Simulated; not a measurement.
Lattice thermal conductivity of AlP (zinc blende, F-43m)

Method: the phonon Boltzmann equation with three-phonon and isotope scattering; PBE functional, plane-wave PAW; third-order constants from a 54-atom supercell out to 5.0 Å, harmonic mesh 6×6×6, k mesh 6×6×6, scattering mesh 17×17×17. Dynamical quadrupoles are not included in the interpolation of the phonons between the solved wave vectors. Unless called populations, κ holds the coherence term between modes besides the Boltzmann populations.

| T (K) | κ (W/m/K) | κ, relaxation time | coherences (mean) |
|---|---|---|---|
| 150 | 250 | 240 | 0.011 |
| 200 | 150 | 150 | 0.019 |
| 250 | 110 | 110 | 0.026 |
| 300 | 91 | 87 | 0.033 |
| 400 | 65 | 62 | 0.044 |
| 500 | 51 | 49 | 0.054 |
| 600 | 42 | 40 | 0.063 |
| 800 | 31 | 30 | 0.077 |
| 1000 | 25 | 24 | 0.090 |

* **highest phonon frequency**: 14.4 THz
* **exponent n of κ ∝ T⁻ⁿ above 300 K**: 1.07

Computed at 300 K against measurement: lattice thermal conductivity 90.6 computed, 90 measured W/(m K) (+1 %; Cormac Toher, Corey Oses, Jose J. Plata et al., Physical Review Materials (2017), arXiv:1611.05714).  

Four-phonon, boundary and defect scattering are left out; adding them would lower the computed value.

No phase change or melting is allowed for: the numbers belong to this structure as given.
